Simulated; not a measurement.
# BH₃+ (doublet): one geometry, many settings at distance B1–H2 = 1.276 Å

What do other methods and options give for BH₃+ (doublet) at this geometry, and how long do they take?

Program: an electronic-structure code, Gaussian basis. Level of theory: the settings change from run to run. These are calculated values, not measurements.

8 further runs of the same task are left out: 5 that didn't finish, 3 set aside as unsound or not needed.

## Step 1: The geometry

The geometry derives from a PBE0/def2-TZVP stationary point (not a proven minimum). One bond is set to the value named and the two fragments are kept rigid.

4 atoms, charge 1, spin multiplicity 2.

Atoms are counted from 1 here; the program's logs count them from 0.

Bond lengths: B1–H2 1.276 Å, B1–H3 1.174 Å, B1–H4 1.276 Å. Angles: H2–B1–H3 145.8°, H2–B1–H4 68.5°, H3–B1–H4 145.8°.

## Step 2: BCCD on ROHF/aug-cc-pVDZ

File in.yaml:

```yaml
crystal:
  periodic: [false, false, false]
  atoms:
    - {symbol: B, position_ang: [0.000000, 0.000000, 0.068140]}
    - {symbol: H, position_ang: [0.000000, 0.717784, -0.986606]}
    - {symbol: H, position_ang: [0.000000, 0.000000, 1.242354]}
    - {symbol: H, position_ang: [0.000000, -0.717784, -0.986606]}
basis:
  gaussian: {orbitals: aug-cc-pVDZ}
total_charge: 1
magnetization: {spin_polarized: false, initial_magnetization: 1}
correlation: {method: bccd, electrons: outside_noble_gas}
```

The run is started by

```sh
dft run in.yaml --threads 1 --pin off --events-out ev --progress --plain --max-ram 2393MiB
```

The program printed:

```text
Functional definition: HF
  name "HF"
  cite "Fock, Z. Phys. 61, 126 (1930) doi:10.1007/BF01340294"
  parent pbe
  exchange = exact_x
  correlation = 0
480 factors; integrals over basis functions are off by at most 1.4e-3 eV
mean field evaluation 1: about -706.4161 eV, gradient 9.3e0 eV
mean field evaluation 2: about -706.4147 eV, gradient 9.3e0 eV
mean field evaluation 4: about -706.8581 eV, gradient 3.2e-1 eV
mean field evaluation 8: about -706.8589 eV, gradient 4.1e-5 eV
mean field evaluation 16: about -706.8589 eV, gradient 1.5e-6 eV
mean field -706.85886999 eV, -25.9765843461 hartree, gradient 1.5e-6 eV, S^2 0.750000; 0 other end points of the search recorded, 0 dependent functions left out
1 core orbitals not correlated: weight in the atoms' cores, before any rotation towards them, 1.000 or more for the frozen orbitals, at most 0.000 for the correlated occupied ones
reference -706.85886999 eV, -25.9765843461 hartree; 3, 2 occupied and 46, 47 virtual orbitals, 480 factors
second order -1.96293105 eV of doubles, -0.07276005 eV of singles
cycle   1  -2.45502462 eV  change   -4.2e-1 eV  update   4.3e-2
cycle   2  -2.59955321 eV  change   -1.4e-1 eV  update   1.5e-2
cycle   3  -2.60443423 eV  change   -4.9e-3 eV  update   3.7e-3
cycle   4  -2.60480777 eV  change   -3.7e-4 eV  update   1.0e-3
cycle   5  -2.60458515 eV  change    2.2e-4 eV  update   3.4e-4
cycle   6  -2.60458797 eV  change   -2.8e-6 eV  update   1.1e-4
cycle   7  -2.60463618 eV  change   -4.8e-5 eV  update   3.5e-5
cycle   8  -2.60463071 eV  change    5.5e-6 eV  update   1.1e-5
cycle   9  -2.60463084 eV  change   -1.2e-7 eV  update   3.6e-6
Total energy: -709.46350083 eV, -26.0723027638 hartree
```

Run time: 0.93 s. Hardware: 1 thread of AMD EPYC 7R43, shared host.

From the report: correlation -2.6046 eV; largest double amplitude 0.04.

## Step 3: MP2 on UHF/6-31++G**

in.yaml: that of step 2 with these lines changed.

```diff
@@ -8,5 +8,6 @@
 basis:
-  gaussian: {orbitals: aug-cc-pVDZ}
+  gaussian: {orbitals: "6-31++G**"}
 total_charge: 1
-magnetization: {spin_polarized: false, initial_magnetization: 1}
-correlation: {method: bccd, electrons: outside_noble_gas}
+magnetization: {spin_polarized: true, initial_magnetization: 1}
+correlation: {method: mp2, electrons: valence}
+accuracy: high
```

Launched as before.

The program printed:

```text
Functional definition: HF
  name "HF"
  cite "Fock, Z. Phys. 61, 126 (1930) doi:10.1007/BF01340294"
  parent pbe
  exchange = exact_x
  correlation = 0
721 factors; integrals over basis functions are off by at most 3.3e-9 eV
mean field evaluation 1: about -706.3880 eV, gradient 7.8e0 eV
mean field evaluation 2: about -706.3886 eV, gradient 7.8e0 eV
mean field evaluation 4: about -706.8995 eV, gradient 4.6e-1 eV
mean field evaluation 8: about -706.9032 eV, gradient 5.8e-5 eV
mean field -706.90322119 eV, -25.9782142226 hartree, gradient 3.0e-8 eV, S^2 0.757270; 0 other end points of the search recorded, 0 dependent functions left out
1 core orbitals not correlated: weight in the atoms' cores, before any rotation towards them, 1.000 or more for the frozen orbitals, at most 0.000 for the correlated occupied ones
reference -706.90322119 eV, -25.9782142226 hartree; 3, 2 occupied and 33, 34 virtual orbitals, 721 factors
second order -1.92814416 eV of doubles, -0.00000000 eV of singles
Total energy: -708.83136535 eV, -26.0490722136 hartree
```

It took 0.24 s on 1 thread of AMD EPYC 7R43, shared host.

From the report: ⟨S²⟩ of the determinant 0.757 (pure doublet: 0.75).

## Step 4: HF/def2-SVPD

in.yaml: that of step 3 with these lines changed.

```diff
@@ -8,6 +8,7 @@
 basis:
-  gaussian: {orbitals: "6-31++G**"}
+  gaussian: {orbitals: def2-SVPD}
 total_charge: 1
 magnetization: {spin_polarized: true, initial_magnetization: 1}
-correlation: {method: mp2, electrons: valence}
-accuracy: high
+hamiltonian: {xc: hf}
+scf: {lower_state_search: light}
+output: {orbitals: {seedname: orbitals}}
```

The command is unchanged.

The program printed:

```text
Functional definition: HF
  name "HF"
  cite "Fock, Z. Phys. 61, 126 (1930) doi:10.1007/BF01340294"
  parent pbe
  exchange = exact_x
  correlation = 0
402 factors; their error is unknown
mean field evaluation 1: about -705.8533 eV, gradient 7.3e0 eV
mean field evaluation 2: about -706.3100 eV, gradient 2.1e0 eV
mean field evaluation 4: about -706.3584 eV, gradient 1.4e-1 eV
mean field evaluation 8: about -706.3671 eV, gradient 5.0e-5 eV
mean field -706.36705834 eV, -25.9585106013 hartree, gradient 8.9e-6 eV, S^2 0.759364; 0 other end points of the search recorded, 0 dependent functions left out
reference -706.36705834 eV, -25.9585106013 hartree; 4, 3 occupied and 40, 41 virtual orbitals, 402 factors
Total energy: -706.36705834 eV, -25.9585106013 hartree
```

Wall time 0.12 s (1 thread of AMD EPYC 7R43, shared host).

From the report: ⟨S²⟩ of the determinant 0.759 (pure doublet: 0.75).

## Step 5: NEVPT4(SD)(5,3)/cc-pVDZ

File in.yaml:

```yaml
crystal:
  periodic: [false, false, false]
  atoms:
    - {symbol: B, position_ang: [0.000000, 0.000000, 0.068140]}
    - {symbol: H, position_ang: [0.000000, 0.717784, -0.986606]}
    - {symbol: H, position_ang: [0.000000, 0.000000, 1.242354]}
    - {symbol: H, position_ang: [0.000000, -0.717784, -0.986606]}
basis:
  gaussian: {orbitals: cc-pVDZ}
total_charge: 1
magnetization: {spin_polarized: false, initial_magnetization: 1}
correlation: {method: fic_nevpt4_sd, electrons: outside_noble_gas, active_space: {window: {electrons: 5, orbitals: 3}}}
```

Launched as before.

The program printed:

```text
Functional definition: HF
  name "HF"
  cite "Fock, Z. Phys. 61, 126 (1930) doi:10.1007/BF01340294"
  parent pbe
  exchange = exact_x
  correlation = 0
262 factors; integrals over basis functions are off by at most 1.1e-3 eV
mean field evaluation 1: about -706.4297 eV, gradient 8.8e0 eV
mean field evaluation 2: about -706.4295 eV, gradient 8.8e0 eV
mean field evaluation 4: about -706.8311 eV, gradient 2.7e-1 eV
mean field evaluation 8: about -706.8315 eV, gradient 1.3e-5 eV
mean field -706.83154920 eV, -25.9755803255 hartree, gradient 9.2e-7 eV, S^2 0.750000; 0 other end points of the search recorded, 0 dependent functions left out
reference -706.83154920 eV, -25.9755803255 hartree; 4, 3 occupied and 25, 26 virtual orbitals, 262 factors
state -706.83154920 eV, -25.9755803255 hartree
state -706.83154920 eV, -25.9755803255 hartree; corrected -709.30009840 eV, -26.0662978354 hartree
Total energy: -709.30009840 eV, -26.0662978354 hartree
```

Wall time 0.24 s (1 thread of AMD EPYC 7R43, shared host).

From the report: 1 determinant; active occupations 2.00, 2.00, 1.00.

## Step 6: CCSDT(Q) on ROHF/def2-TZVP

in.yaml: that of step 5 with these lines changed.

```diff
@@ -8,5 +8,6 @@
 basis:
-  gaussian: {orbitals: cc-pVDZ}
+  gaussian: {orbitals: def2-TZVP}
 total_charge: 1
 magnetization: {spin_polarized: false, initial_magnetization: 1}
-correlation: {method: fic_nevpt4_sd, electrons: outside_noble_gas, active_space: {window: {electrons: 5, orbitals: 3}}}
+correlation: {method: ccsdt_q, electrons: outside_noble_gas}
+output: {forces: true}
```

The command is unchanged.

The program printed:

```text
Functional definition: HF
  name "HF"
  cite "Fock, Z. Phys. 61, 126 (1930) doi:10.1007/BF01340294"
  parent pbe
  exchange = exact_x
  correlation = 0
686 factors; integrals over basis functions are off by at most 2.5e-7 eV
mean field evaluation 1: about -706.5840 eV, gradient 9.4e0 eV
mean field evaluation 2: about -706.5839 eV, gradient 9.4e0 eV
mean field evaluation 4: about -707.0434 eV, gradient 3.4e-1 eV
mean field evaluation 8: about -707.0441 eV, gradient 7.1e-5 eV
mean field evaluation 16: about -707.0441 eV, gradient 2.5e-6 eV
mean field -707.04408983 eV, -25.9833910497 hartree, gradient 2.5e-6 eV, S^2 0.750000; 0 other end points of the search recorded, 0 dependent functions left out
1 core orbitals not correlated: weight in the atoms' cores, before any rotation towards them, 1.000 or more for the frozen orbitals, at most 0.000 for the correlated occupied ones
reference -707.04408983 eV, -25.9833910497 hartree; 3, 2 occupied and 45, 46 virtual orbitals, 686 factors
second order -2.20537554 eV of doubles, -0.07529929 eV of singles
cycle   1  -2.68006079 eV  change   -4.0e-1 eV  update   4.5e-2
cycle   2  -2.88555201 eV  change   -2.1e-1 eV  update   1.8e-2
cycle   3  -2.89048240 eV  change   -4.9e-3 eV  update   4.7e-3
cycle   4  -2.89392938 eV  change   -3.4e-3 eV  update   2.1e-3
cycle   5  -2.89353317 eV  change    4.0e-4 eV  update   7.0e-4
cycle   6  -2.89347590 eV  change    5.7e-5 eV  update   2.5e-4
cycle   7  -2.89363557 eV  change   -1.6e-4 eV  update   1.0e-4
cycle   8  -2.89363671 eV  change   -1.1e-6 eV  update   3.4e-5
cycle   9  -2.89362422 eV  change    1.2e-5 eV  update   9.8e-6
cycle  10  -2.89362704 eV  change   -2.8e-6 eV  update   2.9e-6
cycle  11  -2.89362827 eV  change   -1.2e-6 eV  update   9.8e-7
cycle  12  -2.89362813 eV  change    1.4e-7 eV  update   3.1e-7
perturbative correction -0.00060249 eV, -0.0000221412 hartree
the calculation of the forces begins
Total energy: -709.93832045 eV, -26.0897520632 hartree
Atom 0 at     0.000000     0.000000     0.068140 Å, force     0.000000     0.000000    -0.076091 eV/Å
Atom 1 at     0.000000     0.717784    -0.986606 Å, force     0.000000     0.020632     0.045463 eV/Å
Atom 2 at     0.000000     0.000000     1.242354 Å, force     0.000000     0.000000    -0.014835 eV/Å
Atom 3 at     0.000000    -0.717784    -0.986606 Å, force     0.000000    -0.020632     0.045463 eV/Å
Dipole moment:    -0.000000    -0.000000    -0.229635 e Å
```

It took 62 s on 1 thread of AMD EPYC 7R43, shared host; peak memory 1.5 GiB.

From the report: correlation -2.8942 eV; T1 0.017; largest double amplitude 0.04.

## Step 7: The runs in one table

| level | correlated | functions | energy (eV) | time |
| --- | --- | --- | --- | --- |
| BCCD on ROHF/aug-cc-pVDZ | outside noble gas | 50 | -709.4635 | 0.93 s |
| MP2 on UHF/6-31++G** | valence | 37 | -708.8314 | 0.24 s |
| HF/def2-SVPD |  | 44 | -706.3671 | 0.12 s |
| NEVPT4(SD)(5,3)/cc-pVDZ | outside noble gas | 29 | -709.3001 | 0.24 s |
| CCSDT(Q) on ROHF/def2-TZVP | outside noble gas | 49 | -709.9383 | 62 s |

## Step 8: What came out

```
quantity                             value
    runs                                 5
quickest              HF/def2-SVPD, 0.12 s
 slowest  CCSDT(Q) on ROHF/def2-TZVP, 62 s
```

What this shows: Total energies in different bases, with other cores or another treatment of relativity can't be set against each other. CCSDT(Q) on ROHF/def2-TZVP took 517 times as long as HF/def2-SVPD; the jobs differ in more than the method.
